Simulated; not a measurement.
Problem. Pd (fcc (Cu type), Fm-3m) is relaxed with r²SCAN+D4 in a plane-wave PAW code. What lattice parameters of the conventional cell result?

Solution. a = 3.900 Å.

Measured, for comparison: a (Å) 3.876 [static lattice; 0 K; as given in Daniel Mejia-Rodriguez, S. B. Trickey, Physical review. B. (2018), arXiv:1807.09216] against 3.900. The calculation is for a static lattice.

The cell was relaxed with r²SCAN+D4 under the symmetry of its start. No spin polarisation was allowed. The pairwise dispersion correction was not fitted to metals.

Potentials: the earlier of the program's two PAW sets. The files were generated under PBE; for other functionals the program regenerates the frozen cores, and for LDA and PBEsol the local potential too.
